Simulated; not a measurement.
# SiH3O (doublet): correlated methods under varied settings at distance Si1–O2 = 3.710 Å, part 2 of 2

Gaussian basis; the settings change from run to run.

## Step 7: BCCD(T) on ROHF/cc-pVDZ

Contents of in.yaml:

```yaml
crystal:
  periodic: [false, false, false]
  atoms:
    - {symbol: Si, position_ang: [0.014998, -0.000001, 1.229800]}
    - {symbol: O, position_ang: [-0.043244, 0.000003, -2.479743]}
    - {symbol: H, position_ang: [1.487207, -0.000115, 1.480206]}
    - {symbol: H, position_ang: [-0.609243, 1.217949, 1.807096]}
    - {symbol: H, position_ang: [-0.609431, -1.217855, 1.807096]}
basis:
  gaussian: {orbitals: cc-pVDZ, fitting: {mean_field: def2-universal-jkfit}}
magnetization: {spin_polarized: false, initial_magnetization: 1}
hamiltonian: {pseudopotentials: {relativity: scalar}}
correlation: {method: bccd_t, electrons: outside_noble_gas, diis_vectors: 12}
accuracy: high
```

Run with:

```console
> dft run in.yaml --threads 1 --pin off --events-out ev --progress --plain --max-ram 2393MiB
```

The program printed, cut to the lines that bear on the results:

```text
Functional definition: HF
  name "HF"
  cite "Fock, Z. Phys. 61, 126 (1930) doi:10.1007/BF01340294"
  parent pbe
[...]
259 factors; integrals over basis functions are off by at most 3.7e-1 eV
[...]
mean field -9956.14652454 eV, -365.8816362584 hartree, gradient 9.1e-9 eV, S^2 0.750000; 15 other end points of the search recorded, 0 dependent functions left out
[...]
determinant -9956.14652454 eV, -365.8816362584 hartree, with singles and doubles -9963.61494951 eV, -366.1560958138 hartree
determinant -9956.08523579 eV, -365.8793839385 hartree, with singles and doubles -9963.58183571 eV, -366.1548789038 hartree
determinant -9956.08382089 eV, -365.8793319418 hartree, with singles and doubles -9963.58217973 eV, -366.1548915466 hartree
determinant -9955.24914855 eV, -365.8486582989 hartree, with singles and doubles -9964.60637459 eV, -366.1925300134 hartree
[...]
determinant -9954.07247115 eV, -365.8054162022 hartree, with singles and doubles -9965.05796997 eV, -366.2091258375 hartree
determinant -9954.07247115 eV, -365.8054162022 hartree, with singles and doubles -9966.04618029 eV, -366.2454418969 hartree
unrestricted determinant -9959.61459177 eV, -366.0090853785 hartree, S^2 1.7475
6 core orbitals not correlated: weight in the atoms' cores, before any rotation towards them, 1.000 or more for the frozen orbitals, at most 0.000 for the correlated occupied ones
reference -9955.24914855 eV, -365.8486582989 hartree; 7, 6 occupied and 34, 35 virtual orbitals, 259 factors
second order -8.14410763 eV of doubles, -0.08529439 eV of singles
cycle   1  -11.27938967 eV  change   -5.0e-1 eV  update   1.3e-1
[...]
cycle  43  -10.86127269 eV  change  -4.3e-10 eV  update  5.5e-10
perturbative correction -0.08636568 eV, -0.0031738803 hartree
WARN: these amplitudes may be one of several solutions (largest doubles amplitude 0.05, level shift 6.15 eV)
Total energy: -9966.19678693 eV, -366.2509765887 hartree
Relativity: scalar
```

It took 15 s on 1 thread of Arm Neoverse V1, shared host.

From the report: correlation -10.9476 eV; largest double amplitude 0.05. The report flags that the cluster equations may have other roots.

## Step 8: HF/cc-pVDZ

Contents of in.yaml:

```yaml
crystal:
  periodic: [false, false, false]
  atoms:
    - {symbol: Si, position_ang: [0.014998, -0.000001, 1.229800]}
    - {symbol: O, position_ang: [-0.043244, 0.000003, -2.479743]}
    - {symbol: H, position_ang: [1.487207, -0.000115, 1.480206]}
    - {symbol: H, position_ang: [-0.609243, 1.217949, 1.807096]}
    - {symbol: H, position_ang: [-0.609431, -1.217855, 1.807096]}
basis:
  gaussian: {orbitals: cc-pVDZ, point_charges: [{charge: -0.50, position_ang: [5.851, 0.889, 0.253]}]}
magnetization: {spin_polarized: true, initial_magnetization: 1}
hamiltonian: {xc: hf}
scf: {lower_state_search: off}
output: {forces: true, orbitals: {seedname: orbitals}}
```

Launched as before.

The program printed, cut to the lines that bear on the results:

```text
Functional definition: HF
  name "HF"
  cite "Fock, Z. Phys. 61, 126 (1930) doi:10.1007/BF01340294"
  parent pbe
[...]
441 factors; integrals over basis functions are off by at most 1.2e-3 eV
[...]
mean field -9943.53099615 eV, -365.4180241411 hartree, gradient 4.2e-6 eV, S^2 1.747375; 0 other end points of the search recorded, 0 dependent functions left out
[...]
reference -9943.53099615 eV, -365.4180241411 hartree; 13, 12 occupied and 34, 35 virtual orbitals, 441 factors
Total energy: -9943.53099615 eV, -365.4180241411 hartree
Atom 0 at     0.014998    -0.000001     1.229800 Å, force     0.311838     0.018595     0.096680 eV/Å
Atom 1 at    -0.043244     0.000003    -2.479743 Å, force     0.000355    -0.000197     0.027544 eV/Å
Atom 2 at     1.487207    -0.000115     1.480206 Å, force    -0.172648    -0.005472    -0.088033 eV/Å
Atom 3 at    -0.609243     1.217949     1.807096 Å, force    -0.066468     0.045366    -0.020010 eV/Å
Atom 4 at    -0.609431    -1.217855     1.807096 Å, force    -0.067837    -0.057826    -0.014889 eV/Å
Dipole moment:     0.055473     0.007701    -0.040610 e Å
Checks for a lower state left out: stability, starts, cluster_reference, orbital_swaps, neighbouring_geometries, increment
```

Run time: 0.48 s. Hardware: 1 thread of Arm Neoverse V1, shared host.

From the report: ⟨S²⟩ of the determinant 1.747 (pure doublet: 0.75). The determinant is far from a pure spin state, so its energy mixes those of several spin states (harmless only where they are near-degenerate, as at dissociation).

## Step 9: BCCD(T) on ROHF/cc-pVDZ

Contents of in.yaml:

```yaml
crystal:
  periodic: [false, false, false]
  atoms:
    - {symbol: Si, position_ang: [0.014998, -0.000001, 1.229800]}
    - {symbol: O, position_ang: [-0.043244, 0.000003, -2.479743]}
    - {symbol: H, position_ang: [1.487207, -0.000115, 1.480206]}
    - {symbol: H, position_ang: [-0.609243, 1.217949, 1.807096]}
    - {symbol: H, position_ang: [-0.609431, -1.217855, 1.807096]}
basis:
  gaussian: {orbitals: cc-pVDZ, point_charges: [{charge: -1.00, position_ang: [4.988, 0.460, -0.243]}]}
magnetization: {spin_polarized: false, initial_magnetization: 1}
correlation: {method: bccd_t, electrons: outside_noble_gas, diis_vectors: 4}
```

Launched as before.

The program printed, cut to the lines that bear on the results:

```text
Functional definition: HF
  name "HF"
  cite "Fock, Z. Phys. 61, 126 (1930) doi:10.1007/BF01340294"
  parent pbe
[...]
441 factors; integrals over basis functions are off by at most 1.2e-3 eV
[...]
mean field -9940.09552174 eV, -365.2917727853 hartree, gradient 2.2e-8 eV, S^2 0.750000; 13 other end points of the search recorded, 0 dependent functions left out
[...]
determinant -9940.09552174 eV, -365.2917727853 hartree, with singles and doubles -9947.54529291 eV, -365.5655468262 hartree
determinant -9940.06623266 eV, -365.2906964314 hartree, with singles and doubles -9947.52882330 eV, -365.5649415790 hartree
determinant -9940.02096056 eV, -365.2890327123 hartree, with singles and doubles -9947.52537764 eV, -365.5648149534 hartree
determinant -9939.28104327 eV, -365.2618412536 hartree, with singles and doubles -9948.57856160 eV, -365.6035187499 hartree
[...]
determinant -9938.04627297 eV, -365.2164642820 hartree, with singles and doubles -9949.01909091 eV, -365.6197079034 hartree
determinant -9938.04627297 eV, -365.2164642820 hartree, with singles and doubles -9950.01245585 eV, -365.6562133917 hartree
unrestricted determinant -9943.57975218 eV, -365.4198158921 hartree, S^2 1.7476
6 core orbitals not correlated: weight in the atoms' cores, before any rotation towards them, 1.000 or more for the frozen orbitals, at most 0.000 for the correlated occupied ones
reference -9939.28104327 eV, -365.2618412536 hartree; 7, 6 occupied and 34, 35 virtual orbitals, 441 factors
second order -8.07879363 eV of doubles, -0.08475198 eV of singles
cycle   1  -11.20718182 eV  change   -5.0e-1 eV  update   1.3e-1
[...]
cycle  32  -10.79576512 eV  change    4.8e-6 eV  update   3.7e-6
perturbative correction -0.08635548 eV, -0.0031735055 hartree
WARN: these amplitudes may be one of several solutions (largest doubles amplitude 0.05, level shift 5.87 eV)
Total energy: -9950.16316388 eV, -365.6617518097 hartree
```

Run time: 19 s. Hardware: 1 thread of Arm Neoverse V1, shared host.

From the report: correlation -10.8821 eV; largest double amplitude 0.05. The report flags that the cluster equations may have other roots.

## Step 10: CISDT/STO-3G

Changes to in.yaml since step 9:

```diff
@@ -9,4 +9,6 @@
 basis:
-  gaussian: {orbitals: cc-pVDZ, point_charges: [{charge: -1.00, position_ang: [4.988, 0.460, -0.243]}]}
+  gaussian: {orbitals: STO-3G}
 magnetization: {spin_polarized: false, initial_magnetization: 1}
-correlation: {method: bccd_t, electrons: outside_noble_gas, diis_vectors: 4}
+correlation: {active_space: {ras: {orbitals: [6, 1, 4], electrons: 13, max_holes: 3, max_particles: 3}, fixed_orbitals: true}}
+scf: {lower_state_search: off}
+output: {forces: true}
```

Same command.

The program printed, cut to the lines that bear on the results:

```text
Functional definition: HF
  name "HF"
  cite "Fock, Z. Phys. 61, 126 (1930) doi:10.1007/BF01340294"
  parent pbe
[...]
192 factors; integrals over basis functions are off by at most 3.1e-5 eV
[...]
mean field -9821.48855959 eV, -360.9330473210 hartree, gradient 1.0e-8 eV, S^2 0.750000; 0 other end points of the search recorded, 0 dependent functions left out
reference -9821.48855959 eV, -360.9330473210 hartree; 13, 12 occupied and 4, 5 virtual orbitals, 192 factors
state -9826.81844469 eV, -361.1289169856 hartree
[...]
Total energy: -9826.81844469 eV, -361.1289169856 hartree
Atom 0 at     0.014998    -0.000001     1.229800 Å, force     0.189473    -0.000015     0.238627 eV/Å
Atom 1 at    -0.043244     0.000003    -2.479743 Å, force     0.000323    -0.000000     0.032645 eV/Å
Atom 2 at     1.487207    -0.000115     1.480206 Å, force    -1.040089     0.000080     0.029460 eV/Å
Atom 3 at    -0.609243     1.217949     1.807096 Å, force     0.425089    -0.743627    -0.150366 eV/Å
Atom 4 at    -0.609431    -1.217855     1.807096 Å, force     0.425204     0.743562    -0.150366 eV/Å
Dipole moment:    -0.019945     0.000002    -0.125981 e Å
Checks for a lower state left out: starts, cluster_reference, orbital_swaps, neighbouring_geometries, increment
```

It took 0.57 s on 1 thread of Arm Neoverse V1, shared host.

From the report: 6,276 determinants.

## Step 11: The runs in one table

 † marks a result that the program doubts.

```csv
level,correlated,functions,energy (eV),time
MP2 on UHF/cc-pVDZ,outside noble gas,47,-9948.8851,3.2 s
CCSD on UHF/STO-3G,outside noble gas,17,-9826.8546,2.2 s
CCSD(T) on UHF/def2-SVP,outside noble gas,47,-9945.6099,26 s
MP2 on UHF/6-31G*,outside noble gas,40,-9947.2773,2.1 s
CCSD on ROHF/6-31G* †,all,40,-9948.5380,36 s
BCCD(T) on ROHF/cc-pVDZ (relativity set) †,outside noble gas,47,-9966.1968,15 s
HF/cc-pVDZ (beside a point charge),,47,-9943.5310,0.48 s
BCCD(T) on ROHF/cc-pVDZ (beside a point charge) †,outside noble gas,47,-9950.1632,19 s
CISDT/STO-3G,valence,17,-9826.8184,0.57 s
```

## Step 12: Outcome

The summary covers parts 1 to 2.

| quantity | value |
| --- | --- |
| runs | 9 |
| quickest | HF/cc-pVDZ (beside a point charge), 0.48 s |
| slowest | CCSD on ROHF/6-31G* †, 36 s |

Total energies in different bases, with other cores or another treatment of relativity can't be set against each other. CCSD on ROHF/6-31G* † took 74 times as long as HF/cc-pVDZ (beside a point charge); the jobs differ in more than the method.
